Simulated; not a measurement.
# AlSiH₃+ (quartet): one geometry, many settings, part 2 of 2

Gaussian basis; the settings change from run to run. Earlier steps stand in the parts before.

### 8 MP2 on ROHF/STO-3G

in.yaml reads:

```yaml
crystal:
  periodic: [false, false, false]
  atoms:
    - {symbol: Si, position_ang: [0.000000, -0.088069, 1.200716]}
    - {symbol: Al, position_ang: [0.000000, 0.045214, -1.184371]}
    - {symbol: H, position_ang: [0.000000, 1.090439, 2.125646]}
    - {symbol: H, position_ang: [0.000000, 1.468638, -1.885604]}
    - {symbol: H, position_ang: [0.000000, -1.315430, -1.992670]}
basis:
  gaussian: {orbitals: STO-3G}
total_charge: 1
magnetization: {spin_polarized: false, initial_magnetization: 3}
correlation: {method: mp2, electrons: valence}
output: {forces: true}
```

The run is started by

```sh
$ dft run in.yaml --threads 1 --pin off --events-out ev --progress --plain --max-ram 2393MiB
```

What it wrote:

```text
Functional definition: HF
  name "HF"
  cite "Fock, Z. Phys. 61, 126 (1930) doi:10.1007/BF01340294"
  parent pbe
  exchange = exact_x
  correlation = 0
222 factors; integrals over basis functions are off by at most 1.0e-4 eV
mean field evaluation 1: about -14311.8133 eV, gradient 1.0e1 eV
mean field evaluation 2: about -14311.8163 eV, gradient 1.0e1 eV
mean field evaluation 4: about -14313.1598 eV, gradient 1.4e0 eV
mean field evaluation 8: about -14313.2163 eV, gradient 1.1e-3 eV
mean field -14313.21538294 eV, -526.0009634771 hartree, gradient 9.5e-6 eV, S^2 3.750000; 1 other end points of the search recorded, 0 dependent functions left out
mean field evaluation 16: about -14311.6575 eV, gradient 9.0e0 eV
mean field evaluation 32: about -14313.2707 eV, gradient 1.0e-1 eV
10 core orbitals not correlated: weight in the atoms' cores, before any rotation towards them, 0.999 or more for the frozen orbitals, at most 0.001 for the correlated occupied ones
reference -14313.21538294 eV, -526.0009634771 hartree; 6, 3 occupied and 5, 8 virtual orbitals, 222 factors
second order -1.29752838 eV of doubles, -0.02072538 eV of singles
the calculation of the forces begins
Total energy: -14314.53363670 eV, -526.0494084093 hartree
Atom 0 at     0.000000    -0.088069     1.200716 Å, force    -0.000000    -1.057944     1.387042 eV/Å
Atom 1 at     0.000000     0.045214    -1.184371 Å, force     0.000000     1.256918    -3.340410 eV/Å
Atom 2 at     0.000000     1.090439     2.125646 Å, force     0.000000     0.228301    -1.025322 eV/Å
Atom 3 at     0.000000     1.468638    -1.885604 Å, force    -0.000000    -1.466088     1.339868 eV/Å
Atom 4 at     0.000000    -1.315430    -1.992670 Å, force    -0.000000     1.038814     1.638823 eV/Å
Dipole moment:     0.000000    -0.041361     0.037404 e Å
```

Run time: 0.42 s. Hardware: 1 thread of Arm Neoverse N1, shared host.

### 9 MRCISD+Q(5,6)/STO-3G

Edit in.yaml of step 8 so:

```diff
@@ -9,6 +9,5 @@
 basis:
-  gaussian: {orbitals: STO-3G}
+  gaussian: {orbitals: STO-3G, fitting: {mean_field: def2-universal-jkfit}}
 total_charge: 1
 magnetization: {spin_polarized: false, initial_magnetization: 3}
-correlation: {method: mp2, electrons: valence}
-output: {forces: true}
+correlation: {method: fic_mrcisd_q, electrons: outside_noble_gas, active_space: {window: {electrons: 5, orbitals: 6}}}
```

The command is unchanged.

What it wrote:

```text
Functional definition: HF
  name "HF"
  cite "Fock, Z. Phys. 61, 126 (1930) doi:10.1007/BF01340294"
  parent pbe
  exchange = exact_x
  correlation = 0
310 factors; integrals over basis functions are off by at most 7.5e-3 eV
mean field evaluation 1: about -14311.8310 eV, gradient 1.0e1 eV
mean field evaluation 2: about -14312.9749 eV, gradient 3.3e0 eV
mean field evaluation 4: about -14313.2228 eV, gradient 5.6e-1 eV
mean field evaluation 8: about -14312.0363 eV, gradient 3.1e0 eV
mean field -14313.22996794 eV, -526.0014994662 hartree, gradient 3.0e-6 eV, S^2 3.750000; 1 other end points of the search recorded, 0 dependent functions left out
reference -14313.22996794 eV, -526.0014994662 hartree; 16, 13 occupied and 5, 8 virtual orbitals, 310 factors
state -14313.95403380 eV, -526.0281083955 hartree
contracted CI cycle   1: correlation 0.00000000 eV, 0.0000000000 hartree, residual 6.43e0 eV
contracted CI cycle   2: correlation -1.27577066 eV, -0.0468837071 hartree, residual 1.41e0 eV
contracted CI cycle   3: correlation -1.34903873 eV, -0.0495762589 hartree, residual 3.95e-1 eV
contracted CI cycle   4: correlation -1.35663060 eV, -0.0498552550 hartree, residual 1.74e-1 eV
contracted CI cycle   5: correlation -1.35773923 eV, -0.0498959965 hartree, residual 5.08e-2 eV
contracted CI cycle   6: correlation -1.35782882 eV, -0.0498992888 hartree, residual 1.46e-2 eV
contracted CI cycle   7: correlation -1.35784013 eV, -0.0498997045 hartree, residual 7.80e-3 eV
contracted CI cycle   8: correlation -1.35784472 eV, -0.0498998731 hartree, residual 5.28e-3 eV
contracted CI cycle   9: correlation -1.35784587 eV, -0.0498999155 hartree, residual 1.58e-3 eV
contracted CI cycle  10: correlation -1.35784597 eV, -0.0498999189 hartree, residual 4.48e-4 eV
state -14313.95403380 eV, -526.0281083955 hartree; corrected -14315.38619257 eV, -526.0807392595 hartree
state -14313.81097052 eV, -526.0228509171 hartree
contracted CI cycle   1: correlation 0.00000000 eV, 0.0000000000 hartree, residual 6.58e0 eV
contracted CI cycle   2: correlation -1.40203327 eV, -0.0515237725 hartree, residual 1.46e0 eV
contracted CI cycle   3: correlation -1.48027954 eV, -0.0543992698 hartree, residual 4.14e-1 eV
contracted CI cycle   4: correlation -1.48730422 eV, -0.0546574218 hartree, residual 1.66e-1 eV
contracted CI cycle   5: correlation -1.48855826 eV, -0.0547035069 hartree, residual 7.01e-2 eV
contracted CI cycle   6: correlation -1.48876321 eV, -0.0547110390 hartree, residual 2.74e-2 eV
contracted CI cycle   7: correlation -1.48878987 eV, -0.0547120185 hartree, residual 9.64e-3 eV
contracted CI cycle   8: correlation -1.48879292 eV, -0.0547121305 hartree, residual 3.49e-3 eV
contracted CI cycle   9: correlation -1.48879336 eV, -0.0547121468 hartree, residual 1.45e-3 eV
state -14313.81097052 eV, -526.0228509171 hartree; corrected -14315.39114814 eV, -526.0809213736 hartree
state -14313.81097052 eV, -526.0228509171 hartree; corrected -14315.39114814 eV, -526.0809213736 hartree
state -14313.84036557 eV, -526.0239311651 hartree
contracted CI cycle   1: correlation 0.00000000 eV, 0.0000000000 hartree, residual 6.57e0 eV
contracted CI cycle   2: correlation -1.38337755 eV, -0.0508381874 hartree, residual 1.46e0 eV
contracted CI cycle   3: correlation -1.45978994 eV, -0.0536462910 hartree, residual 3.93e-1 eV
contracted CI cycle   4: correlation -1.46568649 eV, -0.0538629849 hartree, residual 1.44e-1 eV
contracted CI cycle   5: correlation -1.46662759 eV, -0.0538975698 hartree, residual 5.97e-2 eV
contracted CI cycle   6: correlation -1.46678616 eV, -0.0539033971 hartree, residual 2.50e-2 eV
contracted CI cycle   7: correlation -1.46681126 eV, -0.0539043194 hartree, residual 9.43e-3 eV
contracted CI cycle   8: correlation -1.46681441 eV, -0.0539044353 hartree, residual 3.56e-3 eV
contracted CI cycle   9: correlation -1.46681492 eV, -0.0539044540 hartree, residual 1.51e-3 eV
contracted CI cycle  10: correlation -1.46681500 eV, -0.0539044572 hartree, residual 5.93e-4 eV
state -14313.84036557 eV, -526.0239311651 hartree; corrected -14315.39365461 eV, -526.0810134846 hartree
state -14313.84036557 eV, -526.0239311651 hartree; corrected -14315.39365461 eV, -526.0810134846 hartree
WARN: the results are in doubt because another end's mean lies 0.114 eV lower, and its corrected mean 0.007 eV higher
Total energy: -14315.39365461 eV, -526.0810134846 hartree
In doubt: another end's mean lies 0.114 eV lower, and its corrected mean 0.007 eV higher
```

Run time: 3.1 s. Hardware: 1 thread of Arm Neoverse N1, shared host.

From the report: 55 determinants; active occupations 1.96, 1.00, 1.00, 1.00, 0.04, 0.00. Mind the lines of doubt at the end of the log.

### 10 BCCD(T) on UHF/6-31G*

in.yaml reads:

```yaml
crystal:
  periodic: [false, false, false]
  atoms:
    - {symbol: Si, position_ang: [0.000000, -0.088069, 1.200716]}
    - {symbol: Al, position_ang: [0.000000, 0.045214, -1.184371]}
    - {symbol: H, position_ang: [0.000000, 1.090439, 2.125646]}
    - {symbol: H, position_ang: [0.000000, 1.468638, -1.885604]}
    - {symbol: H, position_ang: [0.000000, -1.315430, -1.992670]}
basis:
  gaussian: {orbitals: "6-31G*", point_charges: [{charge: -0.50, position_ang: [2.802, -0.020, 0.901]}]}
total_charge: 1
magnetization: {spin_polarized: true, initial_magnetization: 3}
correlation: {method: bccd_t, electrons: outside_noble_gas}
scf: {lower_state_search: light}
```

Launched as before.

What it wrote:

```text
Functional definition: HF
  name "HF"
  cite "Fock, Z. Phys. 61, 126 (1930) doi:10.1007/BF01340294"
  parent pbe
  exchange = exact_x
  correlation = 0
426 factors; integrals over basis functions are off by at most 1.2e-3 eV
mean field evaluation 1: about -14480.9942 eV, gradient 8.2e0 eV
mean field evaluation 2: about -14481.0209 eV, gradient 8.2e0 eV
mean field evaluation 4: about -14482.4328 eV, gradient 1.5e0 eV
mean field evaluation 8: about -14482.5637 eV, gradient 3.1e-1 eV
mean field evaluation 16: about -14482.5733 eV, gradient 3.0e-6 eV
mean field evaluation 32: about -14481.0035 eV, gradient 3.8e0 eV
mean field evaluation 64: about -14481.0861 eV, gradient 3.5e0 eV
mean field -14482.57332812 eV, -532.2247531676 hartree, gradient 3.0e-6 eV, S^2 3.760494; 2 other end points of the search recorded, 0 dependent functions left out
determinant -14482.57332812 eV, -532.2247531676 hartree, with singles and doubles -14485.88446813 eV, -532.3464353185 hartree
determinant -14481.36104182 eV, -532.1802024677 hartree, with singles and doubles -14484.90516595 eV, -532.3104466273 hartree
10 core orbitals not correlated: weight in the atoms' cores, before any rotation towards them, 1.000 or more for the frozen orbitals, at most 0.000 for the correlated occupied ones
reference -14482.57332812 eV, -532.2247531676 hartree; 6, 3 occupied and 28, 31 virtual orbitals, 426 factors
second order -2.38630245 eV of doubles, -0.00000000 eV of singles
cycle   1  -3.31094164 eV  change    2.0e-4 eV  update   1.3e-2
cycle   2  -3.30475636 eV  change    6.2e-3 eV  update   3.1e-3
cycle   3  -3.30363340 eV  change    1.1e-3 eV  update   2.0e-3
cycle   4  -3.30412827 eV  change   -4.9e-4 eV  update   1.4e-3
cycle   5  -3.30453559 eV  change   -4.1e-4 eV  update   9.0e-4
cycle   6  -3.30466134 eV  change   -1.3e-4 eV  update   6.1e-4
cycle   7  -3.30470105 eV  change   -4.0e-5 eV  update   3.9e-4
cycle   8  -3.30457814 eV  change    1.2e-4 eV  update   1.7e-4
cycle   9  -3.30448478 eV  change    9.3e-5 eV  update   6.7e-5
cycle  10  -3.30446758 eV  change    1.7e-5 eV  update   3.0e-5
cycle  11  -3.30447216 eV  change   -4.6e-6 eV  update   1.6e-5
cycle  12  -3.30447795 eV  change   -5.8e-6 eV  update   7.7e-6
perturbative correction -0.10042633 eV, -0.0036905996 hartree
Total energy: -14485.97823240 eV, -532.3498810921 hartree
```

Wall time 2.4 s (1 thread of Arm Neoverse N1, shared host).

From the report: ⟨S²⟩ of the determinant 3.760 (pure quartet: 3.75); correlation -3.4049 eV; largest double amplitude 0.05.

### 11 The runs in one table

Where basis and cores are those of an earlier UCCSDT(Q)/cc-pVDZ run (-14485.3030 eV), and the state is the same kind, the miss against it is given. † marks a result that the program doubts.

| level | correlated | functions | energy (eV) | from UCCSDT(Q) (meV) | time |
| --- | --- | --- | --- | --- | --- |
| CISD/6-31G | valence | 32 | -14481.1349 |  | 2.9 s |
| CCSD/STO-3G (on PBE orbitals) | outside noble gas | 21 | -14315.1044 |  | 11 s |
| CCSDT(Q)/STO-3G (on B3LYP orbitals) | outside noble gas | 21 | -14315.2286 |  | 12 s |
| CCSD on ROHF/STO-3G | outside noble gas | 21 | -14315.3206 |  | 0.81 s |
| BCCD on ROHF/cc-pVDZ | outside noble gas | 51 | -14485.1417 | 161.3 | 4.3 s |
| CCSD/cc-pVDZ (beside a point charge, on B3LYP orbitals) | outside noble gas | 51 | -14487.6002 |  | 9.5 s |
| MP2 on ROHF/STO-3G | valence | 21 | -14314.5336 |  | 0.42 s |
| MRCISD+Q(5,6)/STO-3G † | outside noble gas | 21 | -14315.3937 |  | 3.1 s |
| BCCD(T) on UHF/6-31G* (beside a point charge) | outside noble gas | 44 | -14485.9782 |  | 2.4 s |

### 12 What came out

The summary covers parts 1 to 2.

| quantity | value |
| --- | --- |
| runs | 9 |
| quickest | MP2 on ROHF/STO-3G, 0.42 s |
| slowest | CCSDT(Q)/STO-3G (on B3LYP orbitals), 12 s |

**Reading.** Total energies in different bases, with other cores or another treatment of relativity can't be set against each other. CCSDT(Q)/STO-3G (on B3LYP orbitals) took 29 times as long as MP2 on ROHF/STO-3G; the jobs differ in more than the method.
